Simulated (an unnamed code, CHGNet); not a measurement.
## Rock-salt HfN, enthalpy of formation

Reference value: -1.936 eV/atom (measured, 298 K, no zero-point or thermal correction, our sources range from -1.936 to -1.910; as tabulated in Friedrich and Curtarolo (2024), arXiv:2310.18187).

```json
[
 {"level (code)": "CHGNet-r²SCAN", "value (eV/atom)": "-1.998", "difference (eV/atom)": "-0.062"},
 {"level (code)": "LDA (unnamed code)", "value (eV/atom)": "-2.107", "difference (eV/atom)": "-0.171"},
 {"level (code)": "PBE (unnamed code)", "value (eV/atom)": "-1.657", "difference (eV/atom)": "+0.279"},
 {"level (code)": "rVV10 (unnamed code)", "value (eV/atom)": "-1.710", "difference (eV/atom)": "+0.226"},
 {"level (code)": "HSE06 (unnamed code)", "value (eV/atom)": "-1.757", "difference (eV/atom)": "+0.179"}
]
```

Leaving aside CHGNet-r²SCAN (doubt noted below): Once the reference is moved by up to 0.030 eV/atom (a margin picked here for doubts on the reference and the settings, and for temperature and zero-point motion) and values within 0.010 eV/atom count as equal, the nearest can be LDA (-0.171 eV/atom) or HSE06 (+0.179 eV/atom). Farthest off among them: PBE (+0.279 eV/atom). No level tried lands within 0.05 eV/atom. Among the density-functional values as printed, even the nearest is off by 0.171 eV/atom.

The measured value isn't corrected to a static lattice, so vibrations enter the comparison.  Density-functional levels without +SOC have no spin–orbit coupling, which shifts binding energies of heavy elements. CHGNet-r²SCAN: a reference is a gas molecule, outside the model's training data. HSE06: exact exchange on metals is sensitive to the k mesh and can open a false gap. A second code gives formation enthalpies about 0.08 eV per nitrogen atom lower than the unnamed code's, which is more than the margin above allows for, so the order of LDA and HSE06 isn't settled here. Each level is taken at its own relaxed cell. The unnamed code's density-functional and Hartree–Fock values are scalar-relativistic unless marked +SOC, with PAW data made under PBE.

Machine-learned potentials (CHGNet-r²SCAN) are trained on DFT data: a solid inside that data is no test of them.

Differences are worked out from the printed values.

The unnamed code is an electronic-structure program.
